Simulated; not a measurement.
# BPN (doublet): trial inputs and their diagnosis at distance B1–N2 = 1.110 Å

3 inputs are run for BPN (doublet) as typed; the log has to tell whether the result can be used and what must change.

Computed with an electronic-structure code, Gaussian basis. Level: the settings change from run to run.

24 further runs of the same task are left out: 7 for a known fault of the program, 1 for a mislabelled method, 11 that didn't finish, 5 set aside as unsound or not needed.

## (1) What is computed

The geometry derives from a PBE0/def2-TZVP stationary point (not a proven minimum). One bond is set to the value named and the two fragments are kept rigid.

3 atoms, charge 0, spin multiplicity 2.

Atoms are counted from 1 here; the program's logs count them from 0.

Bond lengths: B1–N2 1.110 Å, N2–P3 1.543 Å. Angles: B1–N2–P3 165.4°.

## (2) Try 1

Contents of in.yaml:

```yaml
crystal:
  periodic: [false, false, false]
  atoms:
    - {symbol: B, position_ang: [0.000000, -0.067150, 1.242636]}
    - {symbol: N, position_ang: [0.000000, 0.108226, 0.146578]}
    - {symbol: P, position_ang: [0.000000, -0.041076, -1.389214]}
basis:
  gaussian: {orbitals: cc-pVDZ, fitting: {mean_field: def2-universal-jkfit}}
magnetization: {spin_polarized: false, initial_magnetization: 1}
correlation: {method: mp2, frozen_orbitals: {B: 20}}
accuracy: high
```

Launch:

```bash
$ dft run in.yaml --threads 1 --pin off --events-out ev --progress --plain --max-ram 2393MiB
```

Output:

```text
Functional definition: HF
  name "HF"
  cite "Fock, Z. Phys. 61, 126 (1930) doi:10.1007/BF01340294"
  parent pbe
  exchange = exact_x
  correlation = 0
Error: "frozen_orbitals" has no count for N
```

It took 0.06 s on 1 thread of Arm Neoverse N1, shared host.

What is wrong: The run was refused. The frozen-orbital counts are incomplete or too large. Fix: leave frozen_orbitals out, or give each element a count that its core has.

## (3) Try 2

Contents of in.yaml:

```yaml
crystal:
  periodic: [false, false, false]
  atoms:
    - {symbol: B, position_ang: [0.000000, -0.067150, 1.242636]}
    - {symbol: N, position_ang: [0.000000, 0.108226, 0.146578]}
    - {symbol: P, position_ang: [0.000000, -0.041076, -1.389214]}
basis:
  gaussian: {orbitals: "6-31G*"}
magnetization: {spin_polarized: false, initial_magnetization: 1}
correlation: {active_space: {window: {electrons: 3, orbitals: 3}, states: [{multiplicity: 2, irrep: T2g, weights: [1]}]}}
scf: {lower_state_search: light}
```

The command is unchanged.

Output:

```text
Functional definition: HF
  name "HF"
  cite "Fock, Z. Phys. 61, 126 (1930) doi:10.1007/BF01340294"
  parent pbe
  exchange = exact_x
  correlation = 0
the irreps are read with x along [0.000, 1.000, 0.000], y along [0.000, 0.000, 1.000] and z along [1.000, 0.000, 0.000] of the geometry given
798 factors; integrals over basis functions are off by at most 1.5e-7 eV
mean field evaluation 1: about -11415.4632 eV, gradient 3.8e1 eV
mean field evaluation 2: about -11415.5173 eV, gradient 3.8e1 eV
mean field evaluation 4: about -11418.3050 eV, gradient 1.5e1 eV
mean field evaluation 8: about -11419.1842 eV, gradient 3.2e-1 eV
mean field evaluation 16: about -11416.5094 eV, gradient 2.6e1 eV
mean field evaluation 32: about -11419.1903 eV, gradient 3.0e-6 eV
mean field evaluation 64: about -11418.9894 eV, gradient 9.9e0 eV
mean field evaluation 96: about -11419.6533 eV, gradient 5.2e-1 eV
mean field evaluation 128: about -11419.0666 eV, gradient 3.6e0 eV
mean field evaluation 160: about -11419.1364 eV, gradient 3.4e-1 eV
mean field -11419.70708042 eV, -419.6664946499 hartree, gradient 4.1e-6 eV, S^2 0.750000; 10 other end points of the search recorded, 0 dependent functions left out
reference -11419.70708042 eV, -419.6664946499 hartree; 14, 13 occupied and 35, 36 virtual orbitals, 798 factors
Error: the irrep T2g is not accepted for these orbitals, which take A', A'', or 1 to 2
```

Run time: 4.6 s. Hardware: 1 thread of Arm Neoverse N1, shared host.

What is wrong: The run stopped with an error. The symmetry label isn't in the molecule's group. Fix: name an irrep that the log lists.

(Continued in part 2 of 2.)
